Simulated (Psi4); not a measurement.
**TPSS/def2-TZVP run of CH2N2 (SMILES N#CN)**

Aim: the vertical singlet–triplet gap of CH2N2 at TPSS/def2-TZVP, from 2 runs. 

Program for the calculation: Psi4 1.11.

**The experiment to reproduce.**

From NIST CCCBDB, for the gas: dipole moment 4.32 D.

How close the calculation comes is told below.

## 1. The system as given

CH2N2 has 5 atoms, charge 0, and is taken as a singlet. SMILES: `N#CN`. The shape is that of a PBE0-D4/def2-TZVP optimisation.

Bond lengths: N1–C2 1.154 Å, C2–N3 1.335 Å, N3–H4 1.009 Å, N3–H5 1.009 Å. Angles: N1–C2–N3 177.4°, C2–N3–H4 115.2°, C2–N3–H5 115.2°, H4–N3–H5 113.6°.

## 2. The energy at TPSS/def2-TZVP

The input, ch2n2.xyz:

```xyz
5
CH2N2
N      0.447810    -1.270520     1.345510
C      0.216740    -0.523780     0.496350
N     -0.007960     0.313840    -0.518670
H     -0.900000     0.205110    -0.976640
H      0.243420     1.275350    -0.346570
```

The input, ch2n2.py:

```python
import psi4

psi4.set_memory(2200000000)
psi4.set_num_threads(1)
psi4.core.set_output_file('ch2n2.out', False)

with open('ch2n2.xyz') as f:
    atoms = ''.join(f.readlines()[2:])
m = psi4.geometry('0 1\n' + atoms + 'symmetry c1')

options = {'reference': 'rks', 'puream': True, 'e_convergence': 1e-09, 'd_convergence': 1e-08, 'scf_type': 'pk', 'dft_radial_points': 99, 'dft_spherical_points': 590}
psi4.set_options(options)

result = psi4.energy('tpss/def2-TZVP', molecule=m)
print('E =', round(result, 9))
for k, v in sorted(psi4.core.scalar_variables().items()):
    print(f'{k:45s} {v:18.10f}')
```

Started as:

```bash
$ python ch2n2.py
```

ch2n2.out:

```text
[...]
  Running in c1 symmetry.
[...]
  Nuclear repulsion =   59.596520300164052
[...]
  Multiplicity = 1
[...]
  Nalpha       = 11
  Nbeta        = 11
[...]
    Number of basis functions: 105
[...]
   @RKS iter   1:  -148.52245888004586   -1.58720e-01   8.68829e-03 DIIS/ADIIS
[...]
   @RKS iter  11:  -148.86718099744678   -4.12399e-11   5.99170e-09 DIIS
[...]
    Orbital Energies [Eh]
    ---------------------
    Doubly Occupied:
       1A    -14.166045     2A    -14.085169     3A    -10.040075
       4A     -0.911162     5A     -0.822877     6A     -0.560972
       7A     -0.525545     8A     -0.366570     9A     -0.315048
      10A     -0.301344    11A     -0.245014
[...]
  @RKS Final Energy:  -148.86718099744678
   => Energetics <=
    Nuclear Repulsion Energy =             59.5965203001640518
    One-Electron Energy =                -318.5414413483550220
    Two-Electron Energy =                 130.0710362841568326
    DFT Exchange-Correlation Energy =     -19.9932962334126358
    Empirical Dispersion Energy =           0.0000000000000000
    VV10 Nonlocal Energy =                  0.0000000000000000
    Total Energy =                       -148.8671809974467806
[...]
 Multipole Moments:
 ------------------------------------------------------------------------------------
     Multipole            Electronic (a.u.)      Nuclear  (a.u.)        Total (a.u.)
 ------------------------------------------------------------------------------------
 L = 1.  Multiply by 2.5417464519 to convert [e a0] to [Debye]
 Dipole X            :          0.3418906           -0.9770188           -0.6351282
 Dipole Y            :         -0.8847492            2.1997462            1.3149970
 Dipole Z            :          0.8823821           -1.9634884           -1.0811063
 Magnitude           :                                                    1.8169743
[...]
```

On the terminal:

```text
E = -148.867180997
CURRENT ENERGY                                   -148.8671809974
CURRENT REFERENCE ENERGY                         -148.8671809974
DD SOLVATION ENERGY                                 0.0000000000
DFT FUNCTIONAL TOTAL ENERGY                      -148.8671809974
DFT TOTAL ENERGY                                 -148.8671809974
DFT VV10 ENERGY                                     0.0000000000
DFT XC ENERGY                                     -19.9932962334
GRID ELECTRONS ALPHA                               10.9999999923
GRID ELECTRONS BETA                                10.9999999923
GRID ELECTRONS TOTAL                               21.9999999847
NUCLEAR REPULSION ENERGY                           59.5965203002
ONE-ELECTRON ENERGY                              -318.5414413484
PCM POLARIZATION ENERGY                             0.0000000000
PE ENERGY                                           0.0000000000
SCF ITERATION ENERGY                             -148.8671809974
SCF ITERATIONS                                     11.0000000000
SCF TOTAL ENERGY                                 -148.8671809974
TWO-ELECTRON ENERGY                               130.0710362842
XC GRID RADIAL POINTS                              99.0000000000
XC GRID SPHERICAL POINTS                          590.0000000000
XC GRID TOTAL POINTS                           279816.0000000000
```

Run time: 21 s. Hardware: 1 thread of Intel Xeon 6975P-C (Granite Rapids), shared host; peak memory 1.1 GiB.

## 3. The triplet

The input, calc.in:

```
memory 2200 mb

molecule mol {
  0 3
  N      0.447810    -1.270520     1.345510
  C      0.216740    -0.523780     0.496350
  N     -0.007960     0.313840    -0.518670
  H     -0.900000     0.205110    -0.976640
  H      0.243420     1.275350    -0.346570
  symmetry c1
  no_reorient
  no_com
}

set {
  basis                def2-TZVP
  reference            uks
  puream               true
  e_convergence        1e-09
  d_convergence        1e-08
  scf_type             pk
  dft_radial_points    99
  dft_spherical_points 590
  maxiter              100
}

result, w = energy("tpss", return_wfn=True)
print_variables()
```

Started as:

```bash
$ psi4 calc.in calc.out -n 1
```

calc.out:

```text
[...]
  Running in c1 symmetry.
[...]
  Nuclear repulsion =   59.596520300164052
[...]
  Multiplicity = 3
[...]
  Nalpha       = 12
  Nbeta        = 10
[...]
    Number of basis functions: 105
[...]
   @UKS iter   1:  -148.29984736281349    6.38914e-02   7.97855e-03 DIIS/ADIIS
[...]
   @UKS iter  27:  -148.64596531213007   -1.67688e-12   5.63649e-09 DIIS
[...]
   @S^2 Observed:                2.009608774E+00
[...]
    Orbital Energies [Eh]
    ---------------------
    Alpha Occupied:
       1A    -14.234157     2A    -14.133505     3A    -10.058419
       4A     -0.954969     5A     -0.883838     6A     -0.596680
       7A     -0.557238     8A     -0.431098     9A     -0.359641
      10A     -0.346363    11A     -0.324607    12A     -0.049213
    Alpha Virtual:
      13A     -0.037070    14A     -0.005360    15A      0.038575
      16A      0.075166    17A      0.171807    18A      0.186371
      19A      0.204325    20A      0.217745    21A      0.276409
      22A      0.311562    23A      0.343131    24A      0.345803
      25A      0.398288    26A      0.402851    27A      0.444348
[...]
  @UKS Final Energy:  -148.64596531213007
   => Energetics <=
    Nuclear Repulsion Energy =             59.5965203001640518
    One-Electron Energy =                -317.5464421736561462
    Two-Electron Energy =                 129.2667029800811633
    DFT Exchange-Correlation Energy =     -19.9627464187191421
    Empirical Dispersion Energy =           0.0000000000000000
    VV10 Nonlocal Energy =                  0.0000000000000000
    Total Energy =                       -148.6459653121300732
[...]
 Multipole Moments:
 ------------------------------------------------------------------------------------
     Multipole            Electronic (a.u.)      Nuclear  (a.u.)        Total (a.u.)
 ------------------------------------------------------------------------------------
 L = 1.  Multiply by 2.5417464519 to convert [e a0] to [Debye]
 Dipole X            :         -7.6484048            7.0350913           -0.6133135
 Dipole Y            :         16.2752691          -15.7961829            0.4790862
 Dipole Z            :        -14.9898962           14.0647969           -0.9250992
 Magnitude           :                                                    1.2089192
[...]
```

Run time: 68 s. Hardware: 1 thread of Intel Xeon 6975P-C (Granite Rapids), shared host; peak memory 1.1 GiB.

## 4. Results

Level: TPSS/def2-TZVP.

| quantity | value |
| --- | --- |
| singlet: total energy | -148.86718 Eh |
| singlet: dipole moment | 4.62 D |
| singlet: HOMO energy | -6.67 eV |
| singlet: LUMO energy | -0.44 eV |
| singlet: HOMO–LUMO gap | 6.23 eV |
| triplet: total energy | -148.64597 Eh |
| triplet: dipole moment | 3.07 D |
| triplet: HOMO energy (highest over α and β) | -1.34 eV |
| triplet: ⟨S²⟩ | 2.010 |
| vertical energy of the triplet above the singlet | 6.020 eV |

**Reading.** At this shape the triplet lies 6.02 eV (139 kcal/mol) above the singlet. At TPSS/def2-TZVP: The measured dipole moment is 4.32 D (NIST CCCBDB); the computed value is 0.30 D (7 %) too high.
